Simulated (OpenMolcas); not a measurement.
# HF/3-21G run of N2 (nitrogen)

Wanted: an optimisation with harmonic vibrations of N2 (nitrogen). 

Program for the calculation: OpenMolcas 26.06.

3 further runs of the same task are left out: 3 set aside as unsound or not needed.

## 1. The molecule

N2: 2 atoms, total charge 0, spin state singlet. SMILES: `N#N`. The coordinates come from a PBE0-D4/def2-TZVP relaxation. The run starts from this shape.

Bond lengths: N1–N2 1.090 Å.

## 2. An optimisation with harmonic vibrations at HF/3-21G

Input file run.input:

```
* N2 Hartree-Fock
>>> EXPORT MOLCAS_PRINT=2

&GATEWAY
  BASLIB=$CurrDir
  COORD
  2
  angstrom
  N        0.465500      -0.150300       0.239800
  N       -0.465500       0.150300      -0.239800
  BASIS=3-21G
  GROUP=NoSym
>>> EXPORT MOLCAS_MAXITER=50
>>> Do While

&SEWARD

&SCF
  PRORBITALS=0

&SLAPAF
>>> EndDo
>>> COPY $Project.Opt.xyz $CurrDir/final.xyz
>>> COPY $Project.slapaf.h5 $CurrDir/final.slapaf.h5

&MCKINLEY

&MCLR
  THERMOCHEMISTRY
  2
  1.0
  298.15
  End of PT
```

The basis set 3-21G is read from a file made from the Basis Set Exchange's data (not shown).

Started as:

```
export MOLCAS_MEM=1860
pymolcas run.input > run.log
```

What values should one expect? Wanted: total energy; dipole moment; HOMO energy; LUMO energy; HOMO–LUMO gap; harmonic wavenumber; zero-point energy.

Answer, from the run:

Level: HF/3-21G.

| quantity | value |
| --- | --- |
| total energy | -108.30095 Eh |
| dipole moment | 0.00 D |
| HOMO energy | -16.77 eV |
| LUMO energy | 5.06 eV |
| HOMO–LUMO gap | 21.83 eV |
| harmonic wavenumber | 2613 cm⁻¹ |
| zero-point energy | 15.6 kJ/mol |

What this shows: At the final geometry: Bond lengths: N1–N2 1.083 Å. The one mode is real, so the shape is a minimum at this level. The measured harmonic wavenumber is 2359 cm⁻¹ (Huber and Herzberg, Constants of Diatomic Molecules); the computed value is 254 cm⁻¹ (11 %) too high.

**Sources of the measured values.**

Huber and Herzberg, Constants of Diatomic Molecules quotes, for the gas: harmonic wavenumber 2358.57 cm⁻¹.

Cost: the OpenMolcas run behind this (2 atoms in its input) took 3.9 s of wall time on one thread of Intel Xeon 6975P-C (Granite Rapids). The host was shared, so the time is rough.
